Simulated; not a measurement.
Question: GeO$_{2}$ (rutile, P4_2/mnm) is relaxed with plane-wave PAW PBEsol. What lattice parameters of the conventional cell result?

Answer: a = 4.428 Å, c = 2.884 Å.

Question: Give the free coordinates with the occupied sites.

Answer: In one choice of origin and axes:

```
atom  site  symmetry       x       y       z
----  ----  --------  ------  ------  ------
Ge      2a      m.mm  0.0000  0.0000  0.0000
O       4f      m.2m  0.3063  0.3063  0.0000
```

Question: Is it a metal or does it have a gap at this level?

Answer: A gap of 1.56 eV, direct.

Measured, for comparison: gap (eV) 4.68 [direct (forbidden), UV absorption; temperature not stated; as given in Kelsey A. Mengle, Sieun Chae, Emmanouil Kioupakis, Journal of Applied Physics (2019), arXiv:1905.10301] against 1.56 (1.56 with spin–orbit coupling); HSE06 3.54; a (Å) 4.397 [temperature not stated; as given in Shoichiro Saito, Tomoya Ono, Japanese Journal of Applied Physics (2011), arXiv:1008.4998] against 4.428; c (Å) 2.862 [room temperature; as given in Zenji Hiroi, Progress in Solid State Chemistry (2015), arXiv:1503.02262] against 2.884. The calculation is for a static lattice.

Symmetry was held in the PBEsol relaxation. Scalar-relativistic: spin–orbit coupling is off unless named, which matters more the heavier the elements.

Potentials: the earlier of the program's two PAW sets. The files were generated under PBE; for other functionals the program regenerates the frozen cores, and for LDA and PBEsol the local potential too.
